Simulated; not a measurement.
## Data sheet: Cs (DFT)

Cs:
```yaml
crystal:
  lattice:
    - [-2.87936, 2.87936, 2.87936]
    - [2.87936, -2.87936, 2.87936]
    - [2.87936, 2.87936, -2.87936]
  atoms:
    - { symbol: Cs, position: [0.00000, 0.00000, 0.00000] }
```

Space group Im-3m (No. 229), bcc (W type); conventional cell a = b = c = 5.759 Å, α = β = γ = 90.00°.

Method: LDA in a plane-wave PAW code. The cell and atoms are relaxed at this level. Other levels are named where they apply.

Cell and energy:

* **Volume per atom**: 95.49 Å³
* **Density**: 2.31 g/cm³

Electronic structure:

- Electronic character: metallic (no gap)
- Density of states at the Fermi level: 1.4 states/eV per atom (mean over ±0.08 eV)

Mechanics:

Elastic constants (relaxed ions, GPa): C11 = 2.8, C12 = 2.3, C44 = 1.9
Mechanical stability: stable (all eigenvalues of C positive)
Hill bulk and shear moduli: 2.5 and 0.9 GPa
Young's modulus: 2.4 GPa
Poisson's ratio: 0.34
Debye temperature from the elastic constants: 45.6 K

Phonons:

Dynamical stability on the path: stable (no imaginary branch)
Zero-point energy: 4.7 meV/atom
Vibrational entropy at 300 K: 79.6 J/(K·mol of atoms)

Measured values beside these (the calculation is for a static lattice, so differences also hold thermal and zero-point effects unless the basis says static lattice):

| quantity | measured | LDA | basis and source |
|---|---|---|---|
| a (Å) | 6.039 | 5.759 | static lattice; 0 K; as given in Gábor I. Csonka, John P. Perdew, Adrienn Ruzsinszky et al., Physical Review B (2009), arXiv:0903.4037 |
| C11 (GPa) | 2.6 | 2.8 | temperature not stated; as given in arXiv:1601.06701 |
| C12 (GPa) | 2.2 | 2.3 | temperature not stated; as given in arXiv:1601.06701 |
| C44 (GPa) | 1.6 | 1.9 | temperature not stated; as given in arXiv:1601.06701 |

The LDA relaxation kept the symmetry of its start. The volume lies 13 % below the measured one (static lattice; 0 K; as given in Gábor I. Csonka, John P. Perdew, Adrienn Ruzsinszky et al., Physical Review B (2009), arXiv:0903.4037). As this level gives no gap, shear constants depend on the k-mesh and smearing (Fermi–Dirac, 0.1 eV here). As this level gives no gap, phonon frequencies hold no LO–TO term and depend on the k-mesh and smearing (Fermi–Dirac, 0.1 eV here). Scalar-relativistic: spin–orbit coupling is off unless named, which matters more the heavier the elements.

Potentials: the earlier of the program's two PAW sets. The files were generated under PBE; for other functionals the program regenerates the frozen cores, and for LDA and PBEsol the local potential too.
